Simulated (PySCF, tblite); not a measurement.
# formaldehyde (CH2O): infrared bands, NMR shifts and spin-spin couplings

Wanted: the infrared bands, NMR shifts and spin-spin couplings of formaldehyde (CH2O) (`C=O`), by calculation.

Programs: tblite 0.8.0 and PySCF 2.14.0, with density-fitted response routines of our own. Each step states its level of theory. These are calculated values for one molecule in the gas phase, unless marked as measured. Atoms are numbered from 0 throughout.

### Step 1. Starting geometry

4 atoms, charge 0, multiplicity 1; geometry from: GFN2-xTB.

Bonds of the start (Å): C0–O1 1.19, C0–H2 1.10, C0–H3 1.10.

### Step 2. Infrared spectrum with GFN2-xTB

The job: settings as JSON, then the geometry in Å.

```
{"job": {"kind": "ir", "xc": "GFN2-xTB", "basis": "xTB"}, "charge": 0, "multiplicity": 1}
C      0.003175     0.001019    -0.005928
O      1.176539    -0.209213    -0.014559
H     -0.748437    -0.806190     0.003826
H     -0.421043     1.019157    -0.006192
```

**Question.** This job is followed by: GIAO PBE0/pcSseg-1 NMR shielding, non-relativistic, gas phase; B3LYP/pcJ-1 indirect spin-spin coupling, non-relativistic, gas phase. What will the session give for the following? strongest single infrared mode (GFN2-xTB); zero-point energy (GFN2-xTB); ¹³C shifts against TMS (PBE0/pcSseg-1); ¹H shifts against TMS (PBE0/pcSseg-1, means over atoms taken as alike); ¹⁷O shifts against H2O (PBE0/pcSseg-1); largest coupling of the table (B3LYP/pcJ-1).

The runs gave:

| quantity | value |
| --- | --- |
| strongest single infrared mode (GFN2-xTB) | 1807 cm⁻¹, 151 km/mol |
| zero-point energy (GFN2-xTB) | 16.0 kcal/mol |
| ¹³C shifts against TMS (PBE0/pcSseg-1) | 198.8 ppm |
| ¹H shifts against TMS (PBE0/pcSseg-1, means over atoms taken as alike) | 10.06 ppm |
| ¹⁷O shifts against H2O (PBE0/pcSseg-1) | 797.2 ppm |
| measured, and computed on the same scale | H2 δ 9.50, 9.82; C0 δ 195.2, 204.3 ppm |
| largest coupling of the table (B3LYP/pcJ-1) | ¹J(C,H) C0–H2, 179.1 Hz |

**Reading.** No mode is imaginary among the 6: a minimum at this level. The strongest single mode, at 1807 cm⁻¹, moves mainly C0 and O1. GFN2-xTB is a fitted tight-binding method: band positions and strengths are rough. Its intensities can rank the bands wrongly. At PBE0/pcSseg-1: The widest tensor belongs to O1: span 1670 ppm, with a paramagnetic part of -859 ppm. The one measured ¹H shift is missed by +0.32 ppm (computed less measured, unscaled). The one measured ¹³C shift is missed by +9.1 ppm (computed less measured, unscaled). Vibration and temperature are missing from the calculation, so part of the miss against the measured shifts is not the functional's. In the run at B3LYP/pcJ-1, the largest coupling of the table is C0–H2 (mean over like pairs), 179.1 Hz, of which the Fermi-contact term gives 178.8 Hz. The 2 measured couplings differ from the computed sizes by 3.7 Hz on average; vibrational averaging and surroundings are not included.

**Sources of the measured values.**

T. W. Keal, PhD thesis, Durham 2005 reports, for the gas: ¹H shift of H2, H3 against CH4 9.5 ppm; ¹³C shift of C0 against CH4 195.2 ppm.

Wall time of the runs with 4 atoms in the input, where recorded: B3LYP/pcJ-1 indirect spin-spin coupling, 1.4 s; PBE0/pcSseg-1 NMR shielding, 1.8 s. They ran on one thread (processor not recorded). The times give a sense of scale, and aren't a controlled comparison.
